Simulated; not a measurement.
Rock-salt SrSe

Level of theory: rVV10 (PAW).

Numerical settings: plane-wave cutoff 520 eV, 10×10×10 k mesh, Fermi–Dirac smearing 0.01 eV, scalar-relativistic PAW data made under PBE.

Cell: relaxed at this level.

* **equilibrium volume per atom**: 31.11 Å³/atom
* **bulk modulus B0**: 43.9 GPa
* **equilibrium lattice constant a**: 6.290 Å
* **band gap**: 2.14 eV
* **smallest direct gap on the k points sampled**: 2.71 eV
* **Γ–Γ gap**: 2.72 eV
* **pressure derivative B′ of the bulk modulus**: 4.3

Measured, for comparison: equilibrium volume per atom 30.28 Å³/atom, lattice constant a 6.234 Å (room temperature, no zero-point or thermal correction; as tabulated in Lucero et al. (2012), arXiv:1111.4515). Computed (rounded) less measured: equilibrium volume per atom +2.7 %, lattice constant a +0.9 %.

Spin–orbit coupling is not included.

It cost about 40 core-seconds (a rough figure) of CPU time.
